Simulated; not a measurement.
According to plane-wave PAW PBE, SnTe in the rock salt structure (Fm-3m) relaxes to a = 6.409 Å. Sn has 6 nearest neighbours from 3.20 Å (octahedral); Te has 6 nearest neighbours from 3.20 Å (octahedral). Against the elements it lies at -0.29 eV/atom, with no fitted shifts.

The Kohn–Sham gap is 0.05 eV (direct). The valence maximum lies at L and the conduction minimum at L (4 equivalent valleys).

Measured, for comparison: gap (eV) 0.30 [bulk gap, ARPES or transport; 0 K or low temperature; 4 K; as given in Yoichi Ando, Journal of the Physical Society of Japan (2013), arXiv:1304.5693] against 0.05 (no spin–orbit coupling); a (Å) 6.316 [room temperature; as given in Ayanesh Maiti, Ankita Singh, Kartik K. Iyer et al., Applied Physics Letters (2022), arXiv:2109.01420] against 6.409; ΔH_f (eV/atom) -0.31 [room temperature; 298 K; as given in Amanda Wang, Ryan Kingsbury, Matthew McDermott et al., Scientific Reports (2021), doi:10.1038/s41598-021-94550-5] against -0.29. The calculation is for a static lattice.

The PBE relaxation kept the symmetry of its start. The references are the lowest solids computed at this level, not always the standard phases. Scalar-relativistic: spin–orbit coupling is off unless named, which matters more the heavier the elements.

Potentials: the later of the program's two PAW sets.
